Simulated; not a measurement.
**PH+ (doublet): one geometry, many settings at distance P1–H2 = 1.955 Å**

Aim: run PH+ (doublet) at one geometry under a spread of methods and options, and see what each costs and gives.

Method: the settings change from run to run; program: unnamed code, Gaussian basis.

27 further runs of the same task are left out: 1 for a known fault of the program, 20 that didn't finish, 6 set aside as unsound or not needed.

## (1) What is computed

The geometry derives from a PBE0/def2-TZVP stationary point (not a proven minimum). One bond is set to the value named and the two fragments are kept rigid.

2 atoms, charge 1, spin multiplicity 2.

Atoms are counted from 1 here; the program's logs count them from 0.

No contacts short enough for the rule that draws bonds.

## (2) BCCD on UHF/def2-TZVP

The input, in.yaml:

```yaml
crystal:
  periodic: [false, false, false]
  atoms:
    - {symbol: P, position_ang: [0.000000, 0.000000, 0.000000]}
    - {symbol: H, position_ang: [0.000000, 0.000000, 1.955000]}
basis:
  gaussian: {orbitals: def2-TZVP}
total_charge: 1
magnetization: {spin_polarized: true, initial_magnetization: 1}
correlation: {method: bccd, electrons: all}
```

Command:

```
$ dft run in.yaml --threads 1 --pin off --events-out ev --progress --plain --max-ram 2393MiB
```

Output, shortened:

```text
Functional definition: HF
  name "HF"
  cite "Fock, Z. Phys. 61, 126 (1930) doi:10.1007/BF01340294"
  parent pbe
[...]
261 factors; integrals over basis functions are off by at most 8.3e-4 eV
[...]
mean field -9275.82372415 eV, -340.8802344833 hartree, gradient 3.5e-6 eV, S^2 1.089265; 17 other end points of the search recorded, 0 dependent functions left out
determinant -9275.82372415 eV, -340.8802344833 hartree, with singles and doubles -9281.77057988 eV, -341.0987774005 hartree
determinant -9275.81731431 eV, -340.8799989260 hartree, with singles and doubles -9281.79742679 eV, -341.0997640061 hartree
determinant -9275.37179232 eV, -340.8636262948 hartree, with singles and doubles -9280.48163685 eV, -341.0514096177 hartree
determinant -9275.09288942 eV, -340.8533768024 hartree, with singles and doubles -9280.27785393 eV, -341.0439207338 hartree
determinant -9273.36409325 eV, -340.7898447150 hartree, with singles and doubles -9279.24703946 eV, -341.0060390007 hartree
determinant -9272.64177782 eV, -340.7633001124 hartree, with singles and doubles -9277.69011581 eV, -340.9488231119 hartree
determinant -9275.82372415 eV, -340.8802344833 hartree, with singles and doubles -9281.79711048 eV, -341.0997523821 hartree
determinant -9275.81731431 eV, -340.8799989260 hartree, with singles and doubles -9281.79951557 eV, -341.0998407676 hartree
reference -9275.81731431 eV, -340.8799989260 hartree; 8, 7 occupied and 35, 36 virtual orbitals, 261 factors
second order -5.01247818 eV of doubles, -0.00000000 eV of singles
cycle   1  -6.01575015 eV  change   -3.4e-2 eV  update   2.5e-2
[...]
cycle  11  -5.98484174 eV  change    3.8e-6 eV  update   9.4e-6
Total energy: -9281.80215604 eV, -341.0999378032 hartree
```

Wall time 10 s (1 thread of Arm Neoverse V1, shared host).

From the report: ⟨S²⟩ of the determinant 0.993 (pure doublet: 0.75); correlation -5.9848 eV; largest double amplitude 0.17.

## (3) CCSDT(Q)/B on UHF/6-31G*

in.yaml, as its differences from that of step 2:

```diff
@@ -6,5 +6,5 @@
 basis:
-  gaussian: {orbitals: def2-TZVP}
+  gaussian: {orbitals: "6-31G*"}
 total_charge: 1
 magnetization: {spin_polarized: true, initial_magnetization: 1}
-correlation: {method: bccd, electrons: all}
+correlation: {method: ccsdt_q_b, electrons: outside_noble_gas, diis_vectors: 1}
```

The command is unchanged.

Output, shortened:

```text
Functional definition: HF
  name "HF"
  cite "Fock, Z. Phys. 61, 126 (1930) doi:10.1007/BF01340294"
  parent pbe
[...]
317 factors; integrals over basis functions are off by at most 5.2e-8 eV
[...]
mean field -9275.02585039 eV, -340.8509131634 hartree, gradient 2.6e-6 eV, S^2 1.050915; 15 other end points of the search recorded, 0 dependent functions left out
determinant -9275.02585039 eV, -340.8509131634 hartree, with singles and doubles -9277.68558180 eV, -340.9486564899 hartree
determinant -9274.50100854 eV, -340.8316255811 hartree, with singles and doubles -9276.37999649 eV, -340.9006771148 hartree
determinant -9274.14370624 eV, -340.8184949640 hartree, with singles and doubles -9276.16779942 eV, -340.8928790164 hartree
determinant -9272.49485836 eV, -340.7579009222 hartree, with singles and doubles -9274.97324110 eV, -340.8489798079 hartree
determinant -9271.84749775 eV, -340.7341108583 hartree, with singles and doubles -9273.61533623 eV, -340.7990777241 hartree
5 core orbitals not correlated: weight in the atoms' cores, before any rotation towards them, 1.000 or more for the frozen orbitals, at most 0.000 for the correlated occupied ones
reference -9275.02585039 eV, -340.8509131634 hartree; 3, 2 occupied and 13, 14 virtual orbitals, 317 factors
second order -1.67217682 eV of doubles, -0.00000000 eV of singles
cycle   1  -2.13005143 eV  change   -4.6e-1 eV  update   7.4e-2
[...]
cycle  37  -2.76464741 eV  change   -3.8e-8 eV  update   1.0e-7
perturbative correction -0.00182861 eV, -0.0000672002 hartree
Total energy: -9277.79232641 eV, -340.9525792822 hartree
```

Wall time 2.8 s (1 thread of Arm Neoverse V1, shared host).

From the report: ⟨S²⟩ of the determinant 1.051 (pure doublet: 0.75); correlation -2.7665 eV; T1 0.080; largest double amplitude 0.24.

## (4) CCSDT(Q)/B on ROHF/6-31G*

The input, in.yaml:

```yaml
crystal:
  periodic: [false, false, false]
  atoms:
    - {symbol: P, position_ang: [0.000000, 0.000000, 0.000000]}
    - {symbol: H, position_ang: [0.000000, 0.000000, 1.955000]}
basis:
  gaussian: {orbitals: "6-31G*"}
total_charge: 1
magnetization: {spin_polarized: false, initial_magnetization: 1}
correlation: {method: ccsdt_q_b, electrons: all, diis_vectors: 1}
output: {forces: true}
```

Same command.

Output, shortened:

```text
Functional definition: HF
  name "HF"
  cite "Fock, Z. Phys. 61, 126 (1930) doi:10.1007/BF01340294"
  parent pbe
[...]
317 factors; integrals over basis functions are off by at most 5.2e-8 eV
[...]
mean field -9274.76524877 eV, -340.8413362307 hartree, gradient 1.9e-6 eV, S^2 0.750000; 3 other end points of the search recorded, 0 dependent functions left out
[...]
determinant -9274.76524877 eV, -340.8413362307 hartree, with singles and doubles -9277.96535608 eV, -340.9589380050 hartree
determinant -9272.38541439 eV, -340.7538789304 hartree, with singles and doubles -9275.22658539 eV, -340.8582900389 hartree
reference -9274.76524877 eV, -340.8413362307 hartree; 8, 7 occupied and 13, 14 virtual orbitals, 317 factors
second order -2.27500852 eV of doubles, -0.07239420 eV of singles
cycle   1  -2.86038744 eV  change   -5.1e-1 eV  update   7.6e-2
[...]
cycle  26  -3.30559718 eV  change   -6.8e-7 eV  update   1.4e-6
perturbative correction -0.00257265 eV, -0.0000945432 hartree
[...]
Total energy: -9278.07341861 eV, -340.9629092297 hartree
Atom 0 at     0.000000     0.000000     0.000000 Å, force     0.000000     0.000000     2.775227 eV/Å
Atom 1 at     0.000000     0.000000     1.955000 Å, force    -0.000000    -0.000000    -2.775227 eV/Å
Dipole moment:    -0.000000    -0.000000     0.114011 e Å
```

It took 62 s on 1 thread of Arm Neoverse V1, shared host; peak memory 0.88 GiB.

From the report: correlation -3.3082 eV; T1 0.017; largest double amplitude 0.22.

## (5) CCSDT on ROHF/6-31++G**

The input, in.yaml:

```yaml
crystal:
  periodic: [false, false, false]
  atoms:
    - {symbol: P, position_ang: [0.000000, 0.000000, 0.000000]}
    - {symbol: H, position_ang: [0.000000, 0.000000, 1.955000]}
basis:
  gaussian: {orbitals: "6-31++G**"}
total_charge: 1
magnetization: {spin_polarized: false, initial_magnetization: 1}
correlation: {method: ccsdt, electrons: all, diis_vectors: 1}
output: {forces: true}
```

Launched as before.

Output, shortened:

```text
Functional definition: HF
  name "HF"
  cite "Fock, Z. Phys. 61, 126 (1930) doi:10.1007/BF01340294"
  parent pbe
[...]
424 factors; integrals over basis functions are off by at most 2.0e-7 eV
[...]
mean field -9274.86177223 eV, -340.8448834024 hartree, gradient 1.5e-6 eV, S^2 0.750000; 3 other end points of the search recorded, 0 dependent functions left out
[...]
determinant -9274.86177223 eV, -340.8448834024 hartree, with singles and doubles -9278.13834113 eV, -340.9652950885 hartree
determinant -9272.47039521 eV, -340.7570019178 hartree, with singles and doubles -9275.27937724 eV, -340.8602301034 hartree
reference -9274.86177223 eV, -340.8448834024 hartree; 8, 7 occupied and 21, 22 virtual orbitals, 424 factors
second order -2.37258139 eV of doubles, -0.07257007 eV of singles
cycle   1  -2.93420621 eV  change   -4.9e-1 eV  update   7.4e-2
[...]
cycle  29  -3.37152074 eV  change   -4.0e-8 eV  update   6.9e-7
[...]
Total energy: -9278.23329297 eV, -340.9687845044 hartree
Atom 0 at     0.000000     0.000000     0.000000 Å, force    -0.000000     0.000000     3.036437 eV/Å
Atom 1 at     0.000000     0.000000     1.955000 Å, force    -0.000000    -0.000000    -3.036437 eV/Å
Dipole moment:     0.000000    -0.000000     0.118946 e Å
```

Run time: 69 s. Hardware: 1 thread of Arm Neoverse V1, shared host; peak memory 0.96 GiB.

From the report: correlation -3.3715 eV; T1 0.017; largest double amplitude 0.19.

## (6) All runs side by side

```tsv
level	correlated	functions	energy (eV)	time
BCCD on UHF/def2-TZVP	all	43	-9281.8022	10 s
CCSDT(Q)/B on UHF/6-31G*	outside noble gas	21	-9277.7923	2.8 s
CCSDT(Q)/B on ROHF/6-31G*	all	21	-9278.0734	62 s
CCSDT on ROHF/6-31++G**	all	29	-9278.2333	69 s
```

## (7) What came out

```
quantity                            value
    runs                                4
quickest  CCSDT(Q)/B on UHF/6-31G*, 2.8 s
 slowest    CCSDT on ROHF/6-31++G**, 69 s
```

In words: Total energies in different bases, with other cores or another treatment of relativity can't be set against each other. CCSDT on ROHF/6-31++G** took 25 times as long as CCSDT(Q)/B on UHF/6-31G*; the jobs differ in more than the method.
